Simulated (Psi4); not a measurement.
# wB97X-V/6-31G(d) (spherical functions) run of CCl3F (trichlorofluoromethane)

What is the energy change on altering one bond length of CCl3F (trichlorofluoromethane) at wB97X-V/6-31G* (spherical functions)? 

The results are computed with Psi4 1.11.

**The experiment to reproduce.**

NIST CCCBDB quotes, for the gas: dipole moment 0.45 D.

The runs below are set against these values where they give the same quantity.

**1. The system as given**

CCl3F has 5 atoms, charge 0, and is taken as a singlet. SMILES: `FC(Cl)(Cl)Cl`. The coordinates come from a PBE0-D4/def2-TZVP relaxation.

Bond lengths: F1–C2 1.333 Å, C2–Cl3 1.760 Å, C2–Cl4 1.760 Å, C2–Cl5 1.760 Å. Angles: F1–C2–Cl3 108.5°, F1–C2–Cl4 108.5°, F1–C2–Cl5 108.5°, Cl3–C2–Cl4 110.4°, Cl3–C2–Cl5 110.4°, Cl4–C2–Cl5 110.4°.

**2. The energy at wB97X-V/6-31G(d) (spherical functions)**

Input file run.py:

```python
import psi4

psi4.set_memory('2200 MB')
psi4.set_num_threads(1)
psi4.set_output_file('output.dat', False)

geom = psi4.geometry("""
F      0.911880    -0.820730     0.677360
C      0.044670    -0.040210     0.033190
Cl    -1.384510     0.157610     1.040990
Cl    -0.379970    -0.814480    -1.489160
Cl     0.807920     1.517810    -0.262390
symmetry c1
""")

psi4.set_options({
    'basis': '6-31G*',
    'puream': True,
    'e_convergence': 1e-09,
    'd_convergence': 1e-08,
    'scf_type': 'pk',
    'dft_radial_points': 99,
    'dft_spherical_points': 590,
})

energy_value = psi4.energy('wb97x-v')
print(f'wb97x-v energy: {energy_value:.10f} Eh')
```

Launch:

```bash
$ python run.py
```

output.dat:

```text
[...]
  Running in c1 symmetry.
[...]
  Nuclear repulsion =  368.460948749158433
[...]
  Multiplicity = 1
[...]
  Nalpha       = 33
  Nbeta        = 33
[...]
    Number of basis functions: 82
[...]
   @RKS iter   1: -1518.08842815623711    1.14798e-01   6.17061e-03 DIIS/ADIIS
[...]
   @RKS iter  11: -1518.21104132110372   -6.82121e-12   6.02477e-09 DIIS
[...]
    Orbital Energies [Eh]
    ---------------------
    Doubly Occupied:
       1A   -101.549911     2A   -101.549911     3A   -101.549884
       4A    -24.831935     5A    -10.552910     6A     -9.594917
       7A     -9.594916     8A     -9.594847     9A     -7.351925
      10A     -7.351899    11A     -7.351898    12A     -7.340039
      13A     -7.340038    14A     -7.340025    15A     -7.339907
      16A     -7.339904    17A     -7.339904    18A     -1.418181
      19A     -1.091299    20A     -0.994765    21A     -0.994764
      22A     -0.788860    23A     -0.675406    24A     -0.663796
      25A     -0.663795    26A     -0.538960    27A     -0.538960
      28A     -0.485653    29A     -0.470747    30A     -0.470746
      31A     -0.440281    32A     -0.440280    33A     -0.425340
[...]
  @RKS Final Energy: -1518.21104132110372
   => Energetics <=
    Nuclear Repulsion Energy =            368.4609487491584332
    One-Electron Energy =               -2829.9249515060118938
    Two-Electron Energy =                1018.4916786880179416
    DFT Exchange-Correlation Energy =     -75.5076216918893692
    Empirical Dispersion Energy =           0.0000000000000000
    VV10 Nonlocal Energy =                  0.2689044396213950
    Total Energy =                      -1518.2110413211034938
[...]
 Multipole Moments:
 ------------------------------------------------------------------------------------
     Multipole            Electronic (a.u.)      Nuclear  (a.u.)        Total (a.u.)
 ------------------------------------------------------------------------------------
 L = 1.  Multiply by 2.5417464519 to convert [e a0] to [Debye]
 Dipole X            :          0.3537182           -0.4077951           -0.0540770
 Dipole Y            :         -0.3183630            0.3670308            0.0486678
 Dipole Z            :          0.2627625           -0.3029148           -0.0401523
 Magnitude           :                                                    0.0830968
[...]
```

On the terminal:

```text
wb97x-v energy: -1518.2110413211 Eh
```

It took 94 s on 1 thread of Intel Xeon at 2.50GHz (Skylake/Cascade Lake), shared host; peak memory 0.86 GiB.

**3. The distorted shape, same level**

Input file ccl3f.json:

```json
{
 "schema_name": "qcschema_input",
 "schema_version": 1,
 "molecule": {
  "schema_name": "qcschema_molecule",
  "schema_version": 2,
  "symbols": ["F", "C", "Cl", "Cl", "Cl"],
  "geometry": [1.96907006, -1.77224374, 1.46265558, 0.08441407, -0.07598589, 0.06272001, -2.61634472, 0.29783973, 1.967186, -0.71803924, -1.53914413, -2.81410456, 1.52674753, 2.86824521, -0.49584524],
  "molecular_charge": 0,
  "molecular_multiplicity": 1,
  "fix_symmetry": "c1"
 },
 "driver": "energy",
 "model": {
  "method": "wb97x-v",
  "basis": "6-31G*"
 },
 "keywords": {
  "puream": true,
  "e_convergence": 1e-09,
  "d_convergence": 1e-08,
  "scf_type": "pk",
  "dft_radial_points": 99,
  "dft_spherical_points": 590
 }
}
```

Launch:

```bash
$ psi4 --qcschema ccl3f.json -n 1 --memory 2200MB
```

stdout:

```text
[...]
  Running in c1 symmetry.
[...]
  Nuclear repulsion =  360.150250407081330
[...]
  Multiplicity = 1
[...]
  Nalpha       = 33
  Nbeta        = 33
[...]
    Number of basis functions: 82
[...]
   @RKS iter   1: -1518.04812052726379   -1.29393e-01   6.70415e-03 DIIS/ADIIS
[...]
   @RKS iter  11: -1518.19163007840143   -1.81899e-12   3.90015e-09 DIIS
[...]
    Orbital Energies [Eh]
    ---------------------
    Doubly Occupied:
       1A   -101.560165     2A   -101.560164     3A   -101.560138
       4A    -24.791885     5A    -10.557438     6A     -9.604403
       7A     -9.604402     8A     -9.604334     9A     -7.361694
      10A     -7.361669    11A     -7.361669    12A     -7.349549
      13A     -7.349548    14A     -7.349537    15A     -7.349244
      16A     -7.349242    17A     -7.349241    18A     -1.318175
      19A     -1.101918    20A     -0.998710    21A     -0.998709
      22A     -0.770553    23A     -0.641702    24A     -0.630507
      25A     -0.630506    26A     -0.521368    27A     -0.521367
      28A     -0.482751    29A     -0.476436    30A     -0.476435
      31A     -0.445529    32A     -0.445528    33A     -0.431768
[...]
  @RKS Final Energy: -1518.19163007840143
   => Energetics <=
    Nuclear Repulsion Energy =            360.1502504070813302
    One-Electron Energy =               -2813.5096077823177438
    Two-Electron Energy =                1010.3355236847075957
    DFT Exchange-Correlation Energy =     -75.4371883768400124
    Empirical Dispersion Energy =           0.0000000000000000
    VV10 Nonlocal Energy =                  0.2693919889674115
    Total Energy =                      -1518.1916300784014311
[...]
 Multipole Moments:
 ------------------------------------------------------------------------------------
     Multipole            Electronic (a.u.)      Nuclear  (a.u.)        Total (a.u.)
 ------------------------------------------------------------------------------------
 L = 1.  Multiply by 2.5417464519 to convert [e a0] to [Debye]
 Dipole X            :          0.1794788           -0.4634251           -0.2839462
 Dipole Y            :         -0.1615407            0.4170998            0.2555591
 Dipole Z            :          0.1333309           -0.3442370           -0.2109061
 Magnitude           :                                                    0.4363683
[...]
```

The result, in JSON:

```text
{
 "driver": "energy",
 "model": {
  "method": "wb97x-v",
  "basis": "6-31G*"
 },
 "success": true,
 "return_result": -1518.1916300784014,
 "properties": {
  "calcinfo_nbasis": 82,
  "calcinfo_nmo": 82,
  "calcinfo_nalpha": 33,
  "calcinfo_nbeta": 33,
  "calcinfo_natom": 5,
  "nuclear_repulsion_energy": 360.15025040708133,
  "return_energy": -1518.1916300784014,
  "scf_one_electron_energy": -2813.5096077823177,
  "scf_two_electron_energy": 1010.3355236847076,
  "scf_vv10_energy": 0.26939198896741146,
  "scf_xc_energy": -75.43718837684001,
  "scf_dipole_moment": [-0.2839462344683428, 0.2555590667269214, -0.2109060823571629],
  "scf_total_energy": -1518.1916300784014,
  "scf_iterations": 11
 }
}
```

Run time: 1.9 min. Hardware: 1 thread of Intel Xeon at 2.50GHz (Skylake/Cascade Lake), shared host; peak memory 0.86 GiB.

**4. What came out**

At wB97X-V/6-31G* (spherical functions):

| quantity | value |
| --- | --- |
| first shape: total energy | -1518.21104 Eh |
| first shape: dipole moment | 0.21 D |
| first shape: HOMO energy | -11.57 eV |
| first shape: LUMO energy | 1.18 eV |
| first shape: HOMO–LUMO gap | 12.76 eV |
| distorted shape: total energy | -1518.19163 Eh |
| distorted shape: dipole moment | 1.11 D |
| distorted shape: HOMO energy | -11.75 eV |
| distorted shape: LUMO energy | 0.95 eV |
| distorted shape: HOMO–LUMO gap | 12.70 eV |
| energy change with the F1–C2 bond stretched from 1.333 to 1.533 Å | 0.528 eV |

With the F1–C2 bond stretched from 1.333 to 1.533 Å the energy rises by 0.53 eV (51.0 kJ/mol). The first shape isn't relaxed at this level, so the change isn't measured from a minimum. The measured dipole moment is 0.45 D (NIST CCCBDB); the computed value is 0.24 D (53 %) too low.
